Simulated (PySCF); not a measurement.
PySCF input file for AlCl3, SMILES [Cl][Al]([Cl])[Cl], PBE/def2-TZVPD. Geometry optimised at B3LYP-D3(BJ)/def2-SVP. The isomer is the one that the SMILES or the coordinates give; other isomers of the formula were not compared.

```python
import numpy as np
from pyscf import gto, scf, dft, lo
from pyscf.data import radii
from pyscf.prop.polarizability import rks as pol

mol = gto.M(
    atom='''
    Al   -0.00000000    0.00000000   -0.00000000
    Cl    2.08459952   -0.00000000    0.00000000
    Cl   -1.04229976   -1.80531614    0.00000000
    Cl   -1.04229976    1.80531614    0.00000000
    ''',
    basis='def2-TZVPD',
    charge=0,
    spin=0,
    symmetry=True,
    max_memory=1600,
    verbose=4,
)
mf = dft.RKS(mol, xc='pbe').density_fit(auxbasis='def2-universal-jkfit')
mf.grids.level = 3
mf.conv_tol = 1e-10
mf.max_cycle = 100
mf.kernel()
mf.analyze()

dm = mf.make_rdm1()
dma, dmb = (dm[0], dm[1]) if dm.ndim == 3 else (dm / 2, dm / 2)
S, Zs, sl = mol.intor('int1e_ovlp'), mol.atom_charges(), mol.aoslice_by_atom()[:, 2:]
def atom_sum(d, blocks=sl):
    return np.array([d[p0:p1].sum() for p0, p1 in blocks])
pop = {'Mulliken': (atom_sum(np.diag(dma @ S)), atom_sum(np.diag(dmb @ S)))}
for name, c in (('lowdin', lo.orth_ao(mol, 'lowdin', pre_orth_ao=None)), ('meta_lowdin', lo.orth_ao(mol, 'meta_lowdin'))):
    c = S @ c
    pop[name] = (atom_sum(np.diag(c.T @ dma @ c)), atom_sum(np.diag(c.T @ dmb @ c)))
orbo = mf.mo_coeff[:, mf.mo_occ > 0]
c = S @ lo.vec_lowdin(lo.iao.iao(mol, orbo), S)
ref = lo.iao.reference_mol(mol).aoslice_by_atom()[:, 2:]
pop['IAO'] = (atom_sum(np.diag(c.T @ dma @ c), ref), atom_sum(np.diag(c.T @ dmb @ c), ref))
for name, (a, b) in pop.items():
    print(name, 'charges', (Zs - a - b).round(4), 'spin', (a - b).round(4))
PS, RS = (dma + dmb) @ S, (dma - dmb) @ S
mayer = np.array([[(PS[a:b, c:d] * PS[c:d, a:b].T + RS[a:b, c:d] * RS[c:d, a:b].T).sum() for c, d in sl] for a, b in sl])
c = S @ lo.orth_ao(mol, 'lowdin', pre_orth_ao=None)
wa, wb = c.T @ dma @ c, c.T @ dmb @ c
wiberg = np.array([[2 * (wa[a:b, e:f]**2 + wb[a:b, e:f]**2).sum() for e, f in sl] for a, b in sl])
for i in range(mol.natm):
    for j in range(i):
        if max(mayer[i, j], wiberg[i, j]) > 0.1:
            print(f'bond order {mol.atom_symbol(j)}{j + 1}-{mol.atom_symbol(i)}{i + 1}: Mayer {mayer[i, j]:.3f}, Wiberg (Lowdin) {wiberg[i, j]:.3f}')
# multipoles about the centre of nuclear charge
Zn = np.array([gto.charge(mol.atom_pure_symbol(i)) for i in range(mol.natm)])
O = Zn @ mol.atom_coords() / Zn.sum()
R = mol.atom_coords() - O
with mol.with_common_orig(O):
    r, rr = mol.intor('int1e_r'), mol.intor('int1e_rr').reshape(3, 3, mol.nao, mol.nao)
dip = (Zs @ R - np.einsum('xij,ij->x', r, dma + dmb)) * 2.541746473
q2 = np.einsum('a,ax,ay->xy', Zs, R, R) - np.einsum('xyij,ij->xy', rr, dma + dmb)
quad = (1.5 * q2 - 0.5 * np.trace(q2) * np.eye(3)) * 1.3450342
print('dipole / D', dip.round(4), 'traceless quadrupole (Buckingham) / D A', quad.round(4))
# charges fitted to the electrostatic potential on shells of 1.4 to 2.0 van der Waals radii
rv = radii.VDW[Zn]
leb = dft.LebedevGrid.MakeAngularGrid(50)[:, :3]
pts = np.vstack([p for s in (1.4, 1.6, 1.8, 2.0) for i in range(mol.natm) for p in [mol.atom_coord(i) + s * rv[i] * leb]
                 for p in [p[(np.linalg.norm(p[:, None] - mol.atom_coords(), axis=2) >= s * rv - 1e-6).all(1)]]])
A = 1 / np.linalg.norm(pts[:, None] - mol.atom_coords(), axis=2)
V = A @ Zs - np.hstack([np.einsum('gij,ij->g', mol.intor('int1e_grids', grids=p), dma + dmb) for p in np.array_split(pts, 40)])
n = mol.natm
esp = np.linalg.solve(np.block([[A.T @ A, np.ones((n, 1))], [np.ones((1, n)), np.zeros((1, 1))]]), np.r_[A.T @ V, mol.charge])[:n]
print('ESP charges', esp.round(4))
p = pol.Polarizability(mf)
p.max_cycle_cphf = 60
try:
    alpha = p.polarizability()
except RuntimeError as err:
    print('polarisability failed:', err)
```

Program output:

```
PySCF version 2.14.0

[INPUT] verbose = 4
[INPUT] num. atoms = 4
[INPUT] num. electrons = 64
[INPUT] charge = 0
[INPUT] spin (= nelec alpha-beta = 2S) = 0
[INPUT] symmetry True subgroup None
[INPUT] Mole.unit = angstrom
[INPUT] Symbol           X                Y                Z      unit          X                Y                Z       unit  Magmom
[INPUT]  1 Al     0.000000000000   0.000000000000   0.000000000000 AA    0.000000000000   0.000000000000   0.000000000000 Bohr   0.0
[INPUT]  2 Cl     2.084599520000   0.000000000000   0.000000000000 AA    3.939322172200   0.000000000000   0.000000000000 Bohr   0.0
[INPUT]  3 Cl    -1.042299760000  -1.805316140000   0.000000000000 AA   -1.969661086100  -3.411553072857   0.000000000000 Bohr   0.0
[INPUT]  4 Cl    -1.042299760000   1.805316140000   0.000000000000 AA   -1.969661086100   3.411553072857   0.000000000000 Bohr   0.0

nuclear repulsion = 295.371293044505
point group symmetry = D3h, use subgroup C2v
symmetry origin: [0. 0. 0.]
symmetry axis x: [0. 1. 0.]
symmetry axis y: [0. 0. 1.]
symmetry axis z: [1. 0. 0.]
num. orbitals of irrep A1 = 70
num. orbitals of irrep A2 = 23
num. orbitals of irrep B1 = 52
num. orbitals of irrep B2 = 36
number of shells = 63
number of NR pGTOs = 285
number of NR cGTOs = 181
basis = def2-TZVPD
ecp = {}


******** <class 'pyscf.df.df_jk.DFSymAdaptedRKS'> ********
method = DFSymAdaptedRKS
initial guess = minao
damping factor = 0
level_shift factor = 0
DIIS = <class 'pyscf.scf.diis.CDIIS'>
diis_start_cycle = 1
diis_space = 8
diis_damp = 0
SCF conv_tol = 1e-10
SCF conv_tol_grad = None
SCF max_cycles = 100
direct_scf = False
XC library pyscf.dft.libxc version 7.1.2
    S. Lehtola, C. Steigemann, M. J. T. Oliveira, and M. A. L. Marques,  SoftwareX 7, 1–5 (2018)
XC functionals = pbe
    J. P. Perdew, K. Burke, and M. Ernzerhof,  Phys. Rev. Lett. 77, 3865 (1996)
    J. P. Perdew, K. Burke, and M. Ernzerhof,  Phys. Rev. Lett. 78, 1396 (1997)
    J. P. Perdew, K. Burke, and M. Ernzerhof,  Phys. Rev. Lett. 77, 3865 (1996)
    J. P. Perdew, K. Burke, and M. Ernzerhof,  Phys. Rev. Lett. 78, 1396 (1997)
radial grids:
    Treutler-Ahlrichs [JCP 102, 346 (1995); DOI:10.1063/1.469408] (M4) radial grids

becke partition: Becke, JCP 88, 2547 (1988); DOI:10.1063/1.454033
pruning grids: <function nwchem_prune>
grids dens level: 3
symmetrized grids: True
atomic radii adjust function: <function treutler_atomic_radii_adjust>
small_rho_cutoff = 0
Freeze 0 electrons in irreps []
    64 free electrons in irreps A1 A2 B1 B2
Set gradient conv threshold to 1e-05
Initial guess from minao.
tot grids = 75824
init E= -1622.80991019843
HOMO (B1) = -0.342656955068692  LUMO (A1) = -0.0954750756115885  gap/eV = 6.72616
cycle= 1 E= -1622.54342676986  delta_E= 0.266  |g|= 0.426  |ddm|= 1.97
HOMO (B1) = -0.249589085732925  LUMO (A1) = -0.0848662392219914  gap/eV = 4.48234
cycle= 2 E= -1622.47708207367  delta_E= 0.0663  |g|= 0.687  |ddm|= 1.19
HOMO (B1) = -0.287514453263258  LUMO (A1) = -0.080440474280433  gap/eV = 5.63477
cycle= 3 E= -1622.5911975684  delta_E= -0.114  |g|= 0.104  |ddm|= 0.718
HOMO (B1) = -0.296184517196635  LUMO (A1) = -0.0912034860184114  gap/eV = 5.57782
cycle= 4 E= -1622.59340826699  delta_E= -0.00221  |g|= 0.045  |ddm|= 0.0988
HOMO (B1) = -0.294365471443527  LUMO (A1) = -0.0879916824516975  gap/eV = 5.61572
cycle= 5 E= -1622.59398692877  delta_E= -0.000579  |g|= 0.00272  |ddm|= 0.0366
HOMO (B1) = -0.294656023284821  LUMO (A1) = -0.0882007497159591  gap/eV = 5.61793
cycle= 6 E= -1622.59398811318  delta_E= -1.18e-06  |g|= 0.000562  |ddm|= 0.00259
HOMO (B1) = -0.294622661987391  LUMO (A1) = -0.0881881028916212  gap/eV = 5.61737
cycle= 7 E= -1622.59398814009  delta_E= -2.69e-08  |g|= 5.23e-05  |ddm|= 0.000388
HOMO (B1) = -0.29462967886831  LUMO (A1) = -0.0881912287190936  gap/eV = 5.61748
cycle= 8 E= -1622.59398814086  delta_E= -7.66e-10  |g|= 2.52e-06  |ddm|= 6.17e-05
HOMO (B1) = -0.294629490787569  LUMO (A1) = -0.0881912010610826  gap/eV = 5.61747
cycle= 9 E= -1622.59398814086  delta_E= -1.82e-12  |g|= 5.3e-07  |ddm|= 2.32e-06
HOMO (B1) = -0.294629440937877  LUMO (A1) = -0.0881911255930525  gap/eV = 5.61747
Extra cycle  E= -1622.59398814086  delta_E= 9.09e-13  |g|= 8.09e-07  |ddm|= 1.35e-06
converged SCF energy = -1622.59398814086
**** SCF Summaries ****
Total Energy =                       -1622.593988140857391
Nuclear Repulsion Energy =             295.371293044505080
One-electron Energy =                -2832.712323357782680
Two-electron Energy =                  914.747042172420151
Two-electron Coulomb Energy =         1017.561877284405682
DFT Exchange-Correlation Energy =     -102.814835111985573
HOMO-LUMO gap [eV] =                     5.617472688166501
Wave-function symmetry = A1
occupancy for each irrep:     A1   A2   B1   B2
                              15    2   10    5
**** MO energy ****
MO #1 (A1 #1), energy= -100.671415722408 occ= 2
MO #2 (A1 #2), energy= -100.671409615261 occ= 2
MO #3 (B1 #1), energy= -100.671409436842 occ= 2
[...]
MO #170 (B2 #35), energy= 10.5679377661292 occ= 0
MO #171 (A2 #23), energy= 10.5989134002517 occ= 0
MO #172 (B2 #36), energy= 10.5989366855646 occ= 0
MO #173 (A1 #66), energy= 10.6600419734156 occ= 0
MO #174 (B1 #49), energy= 10.6600489032954 occ= 0
MO #175 (B1 #50), energy= 10.712858917762 occ= 0
MO #176 (A1 #67), energy= 10.8997046518079 occ= 0
MO #177 (A1 #68), energy= 10.924539968276 occ= 0
MO #178 (B1 #51), energy= 10.9245549761741 occ= 0
MO #179 (B1 #52), energy= 24.7453208451879 occ= 0
MO #180 (A1 #69), energy= 24.7453241599858 occ= 0
MO #181 (A1 #70), energy= 25.1278128850808 occ= 0
 ** Mulliken pop on meta-lowdin orthogonal AOs  **
 ** Mulliken pop  **
pop of  0 Al 1s           1.99997
pop of  0 Al 2s           1.99935
pop of  0 Al 3s           0.69752
pop of  0 Al 4s           0.01170
pop of  0 Al 5s           0.00015
pop of  0 Al 6s           0.00053
pop of  0 Al 2px          1.99974
pop of  0 Al 2py          1.99974
pop of  0 Al 2pz          1.99972
pop of  0 Al 3px          0.49868
pop of  0 Al 3py          0.49867
pop of  0 Al 3pz          0.34304
pop of  0 Al 4px          0.01249
pop of  0 Al 4py          0.01249
pop of  0 Al 4pz          0.00404
pop of  0 Al 5px          0.00093
pop of  0 Al 5py          0.00093
pop of  0 Al 5pz          0.00081
pop of  0 Al 6px          0.00054
pop of  0 Al 6py          0.00054
pop of  0 Al 6pz          0.00008
pop of  0 Al 3dxy         0.00829
pop of  0 Al 3dyz         0.00950
pop of  0 Al 3dz^2        0.00248
pop of  0 Al 3dxz         0.00950
pop of  0 Al 3dx2-y2      0.00829
pop of  0 Al 4dxy         0.00212
pop of  0 Al 4dyz         0.00014
pop of  0 Al 4dz^2        0.00026
pop of  0 Al 4dxz         0.00014
pop of  0 Al 4dx2-y2      0.00212
pop of  0 Al 5dxy         0.00333
pop of  0 Al 5dyz         0.00114
pop of  0 Al 5dz^2        0.00043
pop of  0 Al 5dxz         0.00114
pop of  0 Al 5dx2-y2      0.00333
pop of  0 Al 4f-3         0.00171
pop of  0 Al 4f-2         0.00034
pop of  0 Al 4f-1         0.00077
pop of  0 Al 4f+0         0.00160
pop of  0 Al 4f+1         0.00077
pop of  0 Al 4f+2         0.00034
pop of  0 Al 4f+3         0.00199
pop of  1 Cl 1s           1.99999
pop of  1 Cl 2s           1.99963
pop of  1 Cl 3s           1.83391
pop of  1 Cl 4s           0.00216
pop of  1 Cl 5s           0.00096
pop of  1 Cl 6s           0.00037
pop of  1 Cl 2px          1.99987
pop of  1 Cl 2py          1.99989
pop of  1 Cl 2pz          1.99989
pop of  1 Cl 3px          1.64258
pop of  1 Cl 3py          1.90811
pop of  1 Cl 3pz          1.86903
pop of  1 Cl 4px          0.00138
pop of  1 Cl 4py          0.00185
pop of  1 Cl 4pz          0.00108
pop of  1 Cl 5px          0.00065
pop of  1 Cl 5py          0.00045
pop of  1 Cl 5pz          0.00037
pop of  1 Cl 6px          0.00021
pop of  1 Cl 6py          0.00032
pop of  1 Cl 6pz          0.00036
pop of  1 Cl 7px          0.00018
pop of  1 Cl 7py          0.00007
pop of  1 Cl 7pz          0.00006
pop of  1 Cl 3dxy         0.00355
pop of  1 Cl 3dyz         0.00009
pop of  1 Cl 3dz^2        0.00236
pop of  1 Cl 3dxz         0.00413
pop of  1 Cl 3dx2-y2      0.00808
pop of  1 Cl 4dxy         0.00065
pop of  1 Cl 4dyz         0.00012
pop of  1 Cl 4dz^2        0.00030
pop of  1 Cl 4dxz         0.00056
pop of  1 Cl 4dx2-y2      0.00078
pop of  1 Cl 5dxy         0.00026
pop of  1 Cl 5dyz         0.00012
pop of  1 Cl 5dz^2        0.00019
pop of  1 Cl 5dxz         0.00004
pop of  1 Cl 5dx2-y2      0.00021
pop of  1 Cl 4f-3         0.00026
pop of  1 Cl 4f-2         0.00001
pop of  1 Cl 4f-1         0.00001
pop of  1 Cl 4f+0         0.00010
pop of  1 Cl 4f+1         0.00026
pop of  1 Cl 4f+2         0.00020
pop of  1 Cl 4f+3         0.00057
pop of  2 Cl 1s           1.99999
pop of  2 Cl 2s           1.99963
pop of  2 Cl 3s           1.83391
pop of  2 Cl 4s           0.00216
pop of  2 Cl 5s           0.00096
pop of  2 Cl 6s           0.00037
pop of  2 Cl 2px          1.99989
pop of  2 Cl 2py          1.99988
pop of  2 Cl 2pz          1.99989
pop of  2 Cl 3px          1.84173
pop of  2 Cl 3py          1.70896
pop of  2 Cl 3pz          1.86903
pop of  2 Cl 4px          0.00173
pop of  2 Cl 4py          0.00150
pop of  2 Cl 4pz          0.00108
pop of  2 Cl 5px          0.00050
pop of  2 Cl 5py          0.00060
pop of  2 Cl 5pz          0.00037
pop of  2 Cl 6px          0.00029
pop of  2 Cl 6py          0.00024
pop of  2 Cl 6pz          0.00036
pop of  2 Cl 7px          0.00010
pop of  2 Cl 7py          0.00016
pop of  2 Cl 7pz          0.00006
pop of  2 Cl 3dxy         0.00694
pop of  2 Cl 3dyz         0.00312
pop of  2 Cl 3dz^2        0.00236
pop of  2 Cl 3dxz         0.00110
pop of  2 Cl 3dx2-y2      0.00468
pop of  2 Cl 4dxy         0.00075
pop of  2 Cl 4dyz         0.00045
pop of  2 Cl 4dz^2        0.00030
pop of  2 Cl 4dxz         0.00023
pop of  2 Cl 4dx2-y2      0.00068
pop of  2 Cl 5dxy         0.00023
pop of  2 Cl 5dyz         0.00006
pop of  2 Cl 5dz^2        0.00019
pop of  2 Cl 5dxz         0.00010
pop of  2 Cl 5dx2-y2      0.00025
pop of  2 Cl 4f-3         0.00026
pop of  2 Cl 4f-2         0.00016
pop of  2 Cl 4f-1         0.00020
pop of  2 Cl 4f+0         0.00010
pop of  2 Cl 4f+1         0.00007
pop of  2 Cl 4f+2         0.00006
pop of  2 Cl 4f+3         0.00057
pop of  3 Cl 1s           1.99999
pop of  3 Cl 2s           1.99963
pop of  3 Cl 3s           1.83391
pop of  3 Cl 4s           0.00216
pop of  3 Cl 5s           0.00096
pop of  3 Cl 6s           0.00037
pop of  3 Cl 2px          1.99989
pop of  3 Cl 2py          1.99988
pop of  3 Cl 2pz          1.99989
pop of  3 Cl 3px          1.84173
pop of  3 Cl 3py          1.70896
pop of  3 Cl 3pz          1.86903
pop of  3 Cl 4px          0.00173
pop of  3 Cl 4py          0.00150
pop of  3 Cl 4pz          0.00108
pop of  3 Cl 5px          0.00050
pop of  3 Cl 5py          0.00060
pop of  3 Cl 5pz          0.00037
pop of  3 Cl 6px          0.00029
pop of  3 Cl 6py          0.00024
pop of  3 Cl 6pz          0.00036
pop of  3 Cl 7px          0.00010
pop of  3 Cl 7py          0.00016
pop of  3 Cl 7pz          0.00006
pop of  3 Cl 3dxy         0.00694
pop of  3 Cl 3dyz         0.00312
pop of  3 Cl 3dz^2        0.00236
pop of  3 Cl 3dxz         0.00110
pop of  3 Cl 3dx2-y2      0.00468
pop of  3 Cl 4dxy         0.00075
pop of  3 Cl 4dyz         0.00045
pop of  3 Cl 4dz^2        0.00030
pop of  3 Cl 4dxz         0.00023
pop of  3 Cl 4dx2-y2      0.00068
pop of  3 Cl 5dxy         0.00023
pop of  3 Cl 5dyz         0.00006
pop of  3 Cl 5dz^2        0.00019
pop of  3 Cl 5dxz         0.00010
pop of  3 Cl 5dx2-y2      0.00025
pop of  3 Cl 4f-3         0.00026
pop of  3 Cl 4f-2         0.00016
pop of  3 Cl 4f-1         0.00020
pop of  3 Cl 4f+0         0.00010
pop of  3 Cl 4f+1         0.00007
pop of  3 Cl 4f+2         0.00006
pop of  3 Cl 4f+3         0.00057
 [note: PySCF takes these on meta-Lowdin orbitals]
 ** Mulliken atomic charges  **
charge of    0Al =      0.85861
charge of    1Cl =     -0.28620
charge of    2Cl =     -0.28620
charge of    3Cl =     -0.28620
Dipole moment(X, Y, Z, Debye):  0.00002,  0.00000,  0.00000
Mulliken charges [ 0.3925 -0.1308 -0.1308 -0.1308] spin [0. 0. 0. 0.]
lowdin charges [-0.8028  0.2676  0.2676  0.2676] spin [0. 0. 0. 0.]
meta_lowdin charges [ 0.8586 -0.2862 -0.2862 -0.2862] spin [0. 0. 0. 0.]
IAO charges [ 0.9444 -0.3148 -0.3148 -0.3148] spin [0. 0. 0. 0.]
bond order Al1-Cl2: Mayer 1.258, Wiberg (Lowdin) 2.085
bond order Al1-Cl3: Mayer 1.258, Wiberg (Lowdin) 2.085
bond order Cl2-Cl3: Mayer 0.047, Wiberg (Lowdin) 0.250
bond order Al1-Cl4: Mayer 1.258, Wiberg (Lowdin) 2.085
bond order Cl2-Cl4: Mayer 0.047, Wiberg (Lowdin) 0.250
bond order Cl3-Cl4: Mayer 0.047, Wiberg (Lowdin) 0.250
dipole / D [ 0. -0.  0.] traceless quadrupole (Buckingham) / D A [[-2.8791  0.     -0.    ]
 [ 0.     -2.8793 -0.    ]
 [-0.     -0.      5.7584]]
ESP charges [ 0.5797 -0.1925 -0.1936 -0.1936]
Isotropic polarizability 67.1615606767
Polarizability anisotropy 21.2923419984
```

The run converged.

Cost: about 50 core-seconds (a rough figure).
